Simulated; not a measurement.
# CHB (singlet): wave-function methods side by side at distance C2–H3 = 2.354 Å, cc-pVDZ

Aim: climb from Hartree-Fock through coupled cluster and multireference methods for CHB (singlet) at one geometry and basis, and see what each rung misses.

The runs use an electronic-structure code, Gaussian basis; cc-pVDZ, core rule «outside noble gas», up to 2 orbitals frozen.

The runs, in order: UHF; CCSD(T) on RHF; CCSD(T) on UHF; BCCD(T) on RHF; CISD; CCSDT(Q) on RHF; CCSDT(Q) on UHF; CASSCF and MRCISD+Q, 2 electrons in 2 orbitals; CASSCF and NEVPT2, 2 electrons in 2 orbitals; CASSCF and MRCISD+Q, 8 electrons in 9 orbitals; CASSCF and MRCISD+Q(relaxed), 8 electrons in 9 orbitals; CASSCF and NEVPT2, 8 electrons in 9 orbitals.

17 further runs of the same task are left out: 7 that didn't finish, 10 set aside as unsound or not needed.

## Step 1: The system

The geometry derives from a PBE0/def2-TZVP stationary point (not a proven minimum). One bond is set to the value named and the two fragments are kept rigid.

3 atoms, charge 0, spin multiplicity 1.

Atoms are counted from 1 here; the program's logs count them from 0.

Bond lengths: B1–C2 1.383 Å.

In the tables R marks a restricted determinant and U an unrestricted one; 'valence' is the active space of 8 electrons in 9 orbitals; 'pair' is the active space of 2 electrons in 2 orbitals; energies count from the table's Hartree-Fock row.

## Step 2: UHF

File in.yaml:

```yaml
crystal:
  periodic: [false, false, false]
  atoms:
    - {symbol: B, position_ang: [0.000000, 0.051816, 0.826327]}
    - {symbol: C, position_ang: [0.000000, -0.153561, -0.541292]}
    - {symbol: H, position_ang: [0.000000, 1.274083, -2.412962]}
basis:
  gaussian: {orbitals: cc-pVDZ}
magnetization: {spin_polarized: true, initial_magnetization: 0}
hamiltonian: {xc: hf}
output: {orbitals: {seedname: orbitals}}
```

On the command line:

```console
$ dft run in.yaml --threads 1 --pin off --events-out ev --progress --plain --max-ram 2393MiB
```

What it wrote:

```text
Functional definition: HF
  name "HF"
  cite "Fock, Z. Phys. 61, 126 (1930) doi:10.1007/BF01340294"
  parent pbe
  exchange = exact_x
  correlation = 0
310 factors; integrals over basis functions are off by at most 7.3e-4 eV
mean field evaluation 1: about -1702.2114 eV, gradient 1.5e1 eV
mean field evaluation 2: about -1702.2138 eV, gradient 1.5e1 eV
mean field evaluation 4: about -1704.3133 eV, gradient 2.1e0 eV
mean field evaluation 8: about -1704.6954 eV, gradient 5.1e-1 eV
mean field evaluation 16: about -1705.2141 eV, gradient 3.0e0 eV
mean field evaluation 32: about -1708.5753 eV, gradient 1.5e-5 eV
mean field evaluation 64: about -1708.3643 eV, gradient 7.0e0 eV
mean field evaluation 96: about -1708.3243 eV, gradient 9.7e0 eV
mean field evaluation 128: about -1708.3164 eV, gradient 6.2e-1 eV
mean field evaluation 160: about -1708.1226 eV, gradient 9.5e-1 eV
mean field evaluation 192: about -1706.9920 eV, gradient 4.2e0 eV
mean field evaluation 224: about -1708.2300 eV, gradient 1.6e0 eV
mean field evaluation 256: about -1707.9307 eV, gradient 2.7e0 eV
mean field evaluation 288: about -1704.2205 eV, gradient 5.9e0 eV
mean field evaluation 320: about -1709.3393 eV, gradient 2.4e-6 eV
mean field evaluation 352: about -1704.7296 eV, gradient 7.9e-6 eV
mean field evaluation 384: about -1695.1971 eV, gradient 1.6e1 eV
mean field -1709.36492388 eV, -62.8180023033 hartree, gradient 1.1e-6 eV, S^2 2.221786; 11 other end points of the search recorded, 0 dependent functions left out
reference -1709.36492388 eV, -62.8180023033 hartree; 6, 6 occupied and 27, 27 virtual orbitals, 310 factors
Total energy: -1709.36492388 eV, -62.8180023033 hartree
```

Run time: 0.84 s. Hardware: 1 thread of Intel Xeon 6975P-C, shared host.

From the report: ⟨S²⟩ of the determinant 2.222 (pure singlet: 0.00). The determinant is far from a pure spin state, so its energy mixes those of several spin states (harmless only where they are near-degenerate, as at dissociation).

The unrestricted solution breaks the spin symmetry, so the restricted determinant is unstable here.

## Step 3: CCSD(T) on RHF

in.yaml: that of step 2 with these lines changed.

```diff
@@ -8,4 +8,3 @@
   gaussian: {orbitals: cc-pVDZ}
-magnetization: {spin_polarized: true, initial_magnetization: 0}
-hamiltonian: {xc: hf}
-output: {orbitals: {seedname: orbitals}}
+magnetization: {spin_polarized: false}
+correlation: {method: ccsd_t, electrons: outside_noble_gas}
```

The command is unchanged.

What it wrote, shortened:

```text
Functional definition: HF
  name "HF"
  cite "Fock, Z. Phys. 61, 126 (1930) doi:10.1007/BF01340294"
  parent pbe
[...]
310 factors; integrals over basis functions are off by at most 7.3e-4 eV
[...]
mean field -1704.79956130 eV, -62.6502283233 hartree, gradient 2.9e-6 eV, S^2 0.000000; 12 other end points of the search recorded, 0 dependent functions left out; unrestricted orbitals would lower it
[...]
determinant -1704.79956130 eV, -62.6502283233 hartree, with singles and doubles -1712.37166136 eV, -62.9284978678 hartree
determinant -1704.74069735 eV, -62.6480651130 hartree, with singles and doubles -1711.69083299 eV, -62.9034778868 hartree
determinant -1704.72955741 eV, -62.6476557277 hartree, with singles and doubles -1712.80131652 eV, -62.9442874035 hartree
determinant -1702.61873009 eV, -62.5700842543 hartree, with singles and doubles -1711.07973599 eV, -62.8810204861 hartree
determinant -1704.79956130 eV, -62.6502283233 hartree, with singles and doubles -1712.88598025 eV, -62.9473987383 hartree
determinant -1704.72955741 eV, -62.6476557277 hartree, with singles and doubles -1712.92483869 eV, -62.9488267597 hartree
unrestricted determinant -1709.36492387 eV, -62.8180023031 hartree, S^2 2.2218
2 core orbitals not correlated: weight in the atoms' cores, before any rotation towards them, 1.000 or more for the frozen orbitals, at most 0.000 for the correlated occupied ones
reference -1704.72955741 eV, -62.6476557277 hartree; 4, 4 occupied and 27, 27 virtual orbitals, 310 factors
second order -6.45173731 eV of doubles, -0.00000000 eV of singles
cycle   1  -6.76903495 eV  change   -3.4e-1 eV  update   1.9e-1
[...]
cycle  23  -8.19526928 eV  change    1.5e-6 eV  update   8.8e-7
perturbative correction -1.13992268 eV, -0.0418913857 hartree
WARN: the results are in doubt because among natural orbitals full CI differs from the method by +0.185 eV
Total energy: -1714.06474937 eV, -62.9907177045 hartree
In doubt: among natural orbitals full CI differs from the method by +0.185 eV
```

It took 1.3 s on 1 thread of Intel Xeon 6975P-C, shared host.

From the report: correlation -9.3352 eV; T1 0.145; largest double amplitude 0.31. Mind the lines of doubt at the end of the log.

## Step 4: CCSD(T) on UHF

in.yaml: that of step 3 with these lines changed.

```diff
@@ -8,3 +8,3 @@
   gaussian: {orbitals: cc-pVDZ}
-magnetization: {spin_polarized: false}
+magnetization: {spin_polarized: true, initial_magnetization: 0}
 correlation: {method: ccsd_t, electrons: outside_noble_gas}
```

The command is unchanged.

What it wrote, shortened:

```text
Functional definition: HF
  name "HF"
  cite "Fock, Z. Phys. 61, 126 (1930) doi:10.1007/BF01340294"
  parent pbe
[...]
310 factors; integrals over basis functions are off by at most 7.3e-4 eV
[...]
mean field -1709.36492388 eV, -62.8180023033 hartree, gradient 1.9e-6 eV, S^2 2.221786; 22 other end points of the search recorded, 0 dependent functions left out
determinant -1709.36492388 eV, -62.8180023033 hartree, with singles and doubles -1713.28207598 eV, -62.9619549879 hartree
determinant -1709.33928579 eV, -62.8170601209 hartree, with singles and doubles -1713.22719068 eV, -62.9599379904 hartree
determinant -1708.88007686 eV, -62.8001845041 hartree, with singles and doubles -1713.24029110 eV, -62.9604194219 hartree
determinant -1708.74638247 eV, -62.7952713260 hartree, with singles and doubles -1713.03305818 eV, -62.9528037525 hartree
[...]
determinant -1708.57530920 eV, -62.7889844993 hartree, with singles and doubles -1713.03537167 eV, -62.9528887718 hartree
determinant -1706.94489561 eV, -62.7290679048 hartree, with singles and doubles -1713.05545652 eV, -62.9536268764 hartree
determinant -1704.72955741 eV, -62.6476557277 hartree, with singles and doubles -1712.79322340 eV, -62.9439899869 hartree
2 core orbitals not correlated: weight in the atoms' cores, before any rotation towards them, 1.000 or more for the frozen orbitals, at most 0.000 for the correlated occupied ones
reference -1709.36492388 eV, -62.8180023033 hartree; 4, 4 occupied and 27, 27 virtual orbitals, 310 factors
second order -2.89750901 eV of doubles, -0.00000000 eV of singles
cycle   1  -4.03478101 eV  change   -1.9e-6 eV  update   6.2e-6
[...]
cycle   6  -4.03480495 eV  change   -2.9e-6 eV  update   1.2e-6
perturbative correction -0.23124170 eV, -0.0084979759 hartree
WARN: the results are in doubt because among natural orbitals full CI differs from the method by -0.171 eV
Total energy: -1713.63097053 eV, -62.9747766262 hartree
In doubt: among natural orbitals full CI differs from the method by -0.171 eV
```

It took 3.5 s on 1 thread of Intel Xeon 6975P-C, shared host.

From the report: ⟨S²⟩ of the determinant 2.222 (pure singlet: 0.00); correlation -4.2660 eV; T1 0.083; largest double amplitude 0.11. The determinant is far from a pure spin state, so its energy mixes those of several spin states (harmless only where they are near-degenerate, as at dissociation). Mind the lines of doubt at the end of the log.

## Step 5: BCCD(T) on RHF

in.yaml: that of step 4 with these lines changed.

```diff
@@ -8,3 +8,3 @@
   gaussian: {orbitals: cc-pVDZ}
-magnetization: {spin_polarized: true, initial_magnetization: 0}
-correlation: {method: ccsd_t, electrons: outside_noble_gas}
+magnetization: {spin_polarized: false}
+correlation: {method: bccd_t, electrons: outside_noble_gas}
```

Launched as before.

What it wrote, shortened:

```text
Functional definition: HF
  name "HF"
  cite "Fock, Z. Phys. 61, 126 (1930) doi:10.1007/BF01340294"
  parent pbe
[...]
310 factors; integrals over basis functions are off by at most 7.3e-4 eV
[...]
mean field -1704.79956130 eV, -62.6502283233 hartree, gradient 2.9e-6 eV, S^2 0.000000; 12 other end points of the search recorded, 0 dependent functions left out; unrestricted orbitals would lower it
[...]
determinant -1704.79956130 eV, -62.6502283233 hartree, with singles and doubles -1712.37166136 eV, -62.9284978678 hartree
determinant -1704.74069735 eV, -62.6480651130 hartree, with singles and doubles -1711.69083299 eV, -62.9034778868 hartree
determinant -1704.72955741 eV, -62.6476557277 hartree, with singles and doubles -1712.80131652 eV, -62.9442874035 hartree
determinant -1702.61873009 eV, -62.5700842543 hartree, with singles and doubles -1711.07973599 eV, -62.8810204861 hartree
determinant -1704.79956130 eV, -62.6502283233 hartree, with singles and doubles -1712.88598025 eV, -62.9473987383 hartree
determinant -1704.72955741 eV, -62.6476557277 hartree, with singles and doubles -1712.92483869 eV, -62.9488267597 hartree
unrestricted determinant -1709.36492387 eV, -62.8180023031 hartree, S^2 2.2218
2 core orbitals not correlated: weight in the atoms' cores, before any rotation towards them, 1.000 or more for the frozen orbitals, at most 0.000 for the correlated occupied ones
reference -1704.72955741 eV, -62.6476557277 hartree; 4, 4 occupied and 27, 27 virtual orbitals, 310 factors
second order -6.45173731 eV of doubles, -0.00000000 eV of singles
cycle   1  -7.69036624 eV  change    5.0e-1 eV  update   2.0e-1
[...]
cycle  19  -8.12213380 eV  change    4.3e-6 eV  update   4.2e-6
perturbative correction -1.10256907 eV, -0.0405186661 hartree
WARN: these amplitudes may be one of several solutions (largest doubles amplitude 0.32, level shift 0.08 eV)
Total energy: -1713.95426028 eV, -62.9866573055 hartree
```

It took 1.3 s on 1 thread of Intel Xeon 6975P-C, shared host.

From the report: correlation -9.2247 eV; largest double amplitude 0.32. The report flags that the cluster equations may have other roots.

## Step 6: CISD

in.yaml: that of step 5 with these lines changed.

```diff
@@ -8,3 +8,2 @@
   gaussian: {orbitals: cc-pVDZ}
-magnetization: {spin_polarized: false}
-correlation: {method: bccd_t, electrons: outside_noble_gas}
+correlation: {active_space: {ras: {orbitals: [4, 0, 27], electrons: 8, max_holes: 2, max_particles: 2}, fixed_orbitals: true}}
```

Launched as before.

What it wrote, shortened:

```text
Functional definition: HF
  name "HF"
  cite "Fock, Z. Phys. 61, 126 (1930) doi:10.1007/BF01340294"
  parent pbe
[...]
310 factors; integrals over basis functions are off by at most 7.3e-4 eV
[...]
mean field -1704.79956130 eV, -62.6502283233 hartree, gradient 2.9e-6 eV, S^2 0.000000; 11 other end points of the search recorded, 0 dependent functions left out
reference -1704.79956130 eV, -62.6502283233 hartree; 6, 6 occupied and 27, 27 virtual orbitals, 310 factors
state -1711.21718807 eV, -62.8860717568 hartree
Total energy: -1711.21718807 eV, -62.8860717568 hartree
```

It took 0.48 s on 1 thread of Intel Xeon 6975P-C, shared host.

From the report: 16,093 determinants.

## Step 7: CCSDT(Q) on RHF

in.yaml: that of step 6 with these lines changed.

```diff
@@ -8,2 +8,3 @@
   gaussian: {orbitals: cc-pVDZ}
-correlation: {active_space: {ras: {orbitals: [4, 0, 27], electrons: 8, max_holes: 2, max_particles: 2}, fixed_orbitals: true}}
+magnetization: {spin_polarized: false}
+correlation: {method: ccsdt_q, electrons: outside_noble_gas}
```

Same command.

What it wrote, shortened:

```text
Functional definition: HF
  name "HF"
  cite "Fock, Z. Phys. 61, 126 (1930) doi:10.1007/BF01340294"
  parent pbe
[...]
587 factors; integrals over basis functions are off by at most 1.8e-7 eV
[...]
mean field -1704.79957474 eV, -62.6502288170 hartree, gradient 2.9e-6 eV, S^2 0.000000; 12 other end points of the search recorded, 0 dependent functions left out; unrestricted orbitals would lower it
determinant -1704.79957474 eV, -62.6502288170 hartree, with singles and doubles -1712.37172548 eV, -62.9285002241 hartree
determinant -1704.74070499 eV, -62.6480653935 hartree, with singles and doubles -1711.69086632 eV, -62.9034791114 hartree
determinant -1704.72957969 eV, -62.6476565465 hartree, with singles and doubles -1712.80134085 eV, -62.9442882978 hartree
determinant -1702.61875262 eV, -62.5700850825 hartree, with singles and doubles -1711.07978293 eV, -62.8810222110 hartree
determinant -1704.79957474 eV, -62.6502288170 hartree, with singles and doubles -1712.88601056 eV, -62.9473998522 hartree
determinant -1704.72957969 eV, -62.6476565465 hartree, with singles and doubles -1712.92486680 eV, -62.9488277926 hartree
[...]
unrestricted determinant -1709.36494817 eV, -62.8180031962 hartree, S^2 2.2218
2 core orbitals not correlated: weight in the atoms' cores, before any rotation towards them, 1.000 or more for the frozen orbitals, at most 0.000 for the correlated occupied ones
reference -1704.72957969 eV, -62.6476565465 hartree; 4, 4 occupied and 27, 27 virtual orbitals, 587 factors
second order -6.45177615 eV of doubles, -0.00000000 eV of singles
cycle   1  -6.76903969 eV  change   -3.4e-1 eV  update   2.1e-1
[...]
cycle  42  -9.19067201 eV  change   -1.6e-7 eV  update   1.6e-7
perturbative correction -0.13387755 eV, -0.0049199093 hartree
WARN: these amplitudes may be one of several solutions (largest doubles amplitude 0.56, level shift 0.08 eV)
Total energy: -1714.05412926 eV, -62.9903274227 hartree
```

Wall time 2.7 s (1 thread of Intel Xeon 6975P-C, shared host).

From the report: correlation -9.3245 eV; T1 0.167; largest double amplitude 0.56. The report flags that the cluster equations may have other roots.

## Step 8: CCSDT(Q) on UHF

in.yaml: that of step 7 with these lines changed.

```diff
@@ -8,3 +8,3 @@
   gaussian: {orbitals: cc-pVDZ}
-magnetization: {spin_polarized: false}
+magnetization: {spin_polarized: true, initial_magnetization: 0}
 correlation: {method: ccsdt_q, electrons: outside_noble_gas}
```

Launched as before.

What it wrote, shortened:

```text
Functional definition: HF
  name "HF"
  cite "Fock, Z. Phys. 61, 126 (1930) doi:10.1007/BF01340294"
  parent pbe
[...]
587 factors; integrals over basis functions are off by at most 1.8e-7 eV
[...]
mean field -1709.36494818 eV, -62.8180031965 hartree, gradient 1.9e-9 eV, S^2 2.221783; 22 other end points of the search recorded, 0 dependent functions left out
determinant -1709.36494818 eV, -62.8180031965 hartree, with singles and doubles -1713.28210477 eV, -62.9619560461 hartree
determinant -1709.33931210 eV, -62.8170610879 hartree, with singles and doubles -1713.22721788 eV, -62.9599389900 hartree
determinant -1708.88010454 eV, -62.8001855215 hartree, with singles and doubles -1713.24031310 eV, -62.9604202303 hartree
determinant -1708.74642839 eV, -62.7952730136 hartree, with singles and doubles -1713.03310207 eV, -62.9528053655 hartree
[...]
determinant -1708.57535875 eV, -62.7889863200 hartree, with singles and doubles -1713.03540867 eV, -62.9528901316 hartree
determinant -1706.94492237 eV, -62.7290688883 hartree, with singles and doubles -1713.05548493 eV, -62.9536279205 hartree
determinant -1704.72957969 eV, -62.6476565465 hartree, with singles and doubles -1712.79324656 eV, -62.9439908381 hartree
2 core orbitals not correlated: weight in the atoms' cores, before any rotation towards them, 1.000 or more for the frozen orbitals, at most 0.000 for the correlated occupied ones
reference -1709.36494818 eV, -62.8180031965 hartree; 4, 4 occupied and 27, 27 virtual orbitals, 587 factors
second order -2.89751482 eV of doubles, -0.00000000 eV of singles
cycle   1  -3.32588197 eV  change   -4.3e-1 eV  update   8.8e-2
[...]
cycle   7  -4.43892788 eV  change    1.8e-7 eV  update   7.5e-8
perturbative correction -0.05455353 eV, -0.0020048054 hartree
WARN: the results are in doubt because among natural orbitals full CI differs from the method by -0.082 eV
Total energy: -1713.85842960 eV, -62.9831355927 hartree
In doubt: among natural orbitals full CI differs from the method by -0.082 eV
```

Run time: 21 s. Hardware: 1 thread of Intel Xeon 6975P-C, shared host.

From the report: ⟨S²⟩ of the determinant 2.222 (pure singlet: 0.00); correlation -4.4935 eV; T1 0.111; largest double amplitude 0.24. The determinant is far from a pure spin state, so its energy mixes those of several spin states (harmless only where they are near-degenerate, as at dissociation). The program marks this result as in doubt; its last lines say why.

## Step 9: CASSCF and MRCISD+Q, 2 electrons in 2 orbitals

in.yaml: that of step 8 with these lines changed.

```diff
@@ -8,3 +8,2 @@
   gaussian: {orbitals: cc-pVDZ}
-magnetization: {spin_polarized: true, initial_magnetization: 0}
-correlation: {method: ccsdt_q, electrons: outside_noble_gas}
+correlation: {method: fic_mrcisd_q, electrons: outside_noble_gas, active_space: {window: {electrons: 2, orbitals: 2}}}
```

The command is unchanged.

What it wrote, shortened:

```text
Functional definition: HF
  name "HF"
  cite "Fock, Z. Phys. 61, 126 (1930) doi:10.1007/BF01340294"
  parent pbe
[...]
310 factors; integrals over basis functions are off by at most 7.3e-4 eV
[...]
mean field -1704.79956130 eV, -62.6502283233 hartree, gradient 2.9e-6 eV, S^2 0.000000; 11 other end points of the search recorded, 0 dependent functions left out; unrestricted orbitals would lower it
[...]
reference -1704.74069735 eV, -62.6480651130 hartree; 6, 6 occupied and 27, 27 virtual orbitals, 310 factors
state -1707.43742517 eV, -62.7471680323 hartree
contracted CI cycle   1: correlation 0.00000000 eV, 0.0000000000 hartree, residual 1.58e1 eV
contracted CI cycle   2: correlation -4.21634943 eV, -0.1549479837 hartree, residual 2.90e0 eV
contracted CI cycle   3: correlation -4.44380791 eV, -0.1633069285 hartree, residual 1.32e0 eV
contracted CI cycle   4: correlation -4.49582146 eV, -0.1652183911 hartree, residual 6.49e-1 eV
[...]
contracted CI cycle  12: correlation -5.06929930 eV, -0.1862933131 hartree, residual 2.20e-2 eV
contracted CI cycle  13: correlation -5.06931610 eV, -0.1862939305 hartree, residual 1.27e-2 eV
contracted CI cycle  14: correlation -5.06932193 eV, -0.1862941446 hartree, residual 7.38e-3 eV
contracted CI cycle  15: correlation -5.06932383 eV, -0.1862942145 hartree, residual 4.01e-3 eV
contracted CI cycle  16: correlation -5.06932435 eV, -0.1862942338 hartree, residual 1.95e-3 eV
contracted CI cycle  17: correlation -5.06932446 eV, -0.1862942379 hartree, residual 8.59e-4 eV
contracted CI cycle  18: correlation -5.06932448 eV, -0.1862942386 hartree, residual 3.94e-4 eV
state -1707.10856304 eV, -62.7350825721 hartree; corrected -1713.61654277 eV, -62.9742464158 hartree
state -1707.10856304 eV, -62.7350825721 hartree; corrected -1713.61654277 eV, -62.9742464158 hartree
WARN: the results are in doubt because another end's mean lies 0.329 eV lower, and its corrected mean 0.983 eV higher
Total energy: -1713.61654277 eV, -62.9742464158 hartree
In doubt: another end's mean lies 0.329 eV lower, and its corrected mean 0.983 eV higher
```

Run time: 0.93 s. Hardware: 1 thread of Intel Xeon 6975P-C, shared host.

From the report: 4 determinants; active occupations 1.53, 0.47. Mind the lines of doubt at the end of the log.

## Step 10: CASSCF and NEVPT2, 2 electrons in 2 orbitals

in.yaml: that of step 9 with these lines changed.

```diff
@@ -8,2 +8,2 @@
   gaussian: {orbitals: cc-pVDZ}
-correlation: {method: fic_mrcisd_q, electrons: outside_noble_gas, active_space: {window: {electrons: 2, orbitals: 2}}}
+correlation: {method: sc_nevpt2, electrons: outside_noble_gas, active_space: {window: {electrons: 2, orbitals: 2}}}
```

Same command.

What it wrote, shortened:

```text
Functional definition: HF
  name "HF"
  cite "Fock, Z. Phys. 61, 126 (1930) doi:10.1007/BF01340294"
  parent pbe
[...]
310 factors; integrals over basis functions are off by at most 7.3e-4 eV
[...]
mean field -1704.79956130 eV, -62.6502283233 hartree, gradient 2.9e-6 eV, S^2 0.000000; 11 other end points of the search recorded, 0 dependent functions left out; unrestricted orbitals would lower it
[...]
reference -1704.74069735 eV, -62.6480651130 hartree; 6, 6 occupied and 27, 27 virtual orbitals, 310 factors
state -1707.43742517 eV, -62.7471680323 hartree
state -1707.43742517 eV, -62.7471680323 hartree; corrected -1711.22883429 eV, -62.8864997476 hartree
state -1707.10856304 eV, -62.7350825721 hartree
state -1707.10856304 eV, -62.7350825721 hartree; corrected -1711.29349072 eV, -62.8888758275 hartree
state -1707.10856304 eV, -62.7350825721 hartree; corrected -1711.29349072 eV, -62.8888758275 hartree
WARN: the results are in doubt because another end's mean lies 0.329 eV lower, and its corrected mean 0.065 eV higher
Total energy: -1711.29349072 eV, -62.8888758275 hartree
In doubt: another end's mean lies 0.329 eV lower, and its corrected mean 0.065 eV higher
```

It took 0.84 s on 1 thread of Intel Xeon 6975P-C, shared host.

From the report: 4 determinants; active occupations 1.53, 0.47. Mind the lines of doubt at the end of the log.

(Continued in part 2 of 2.)
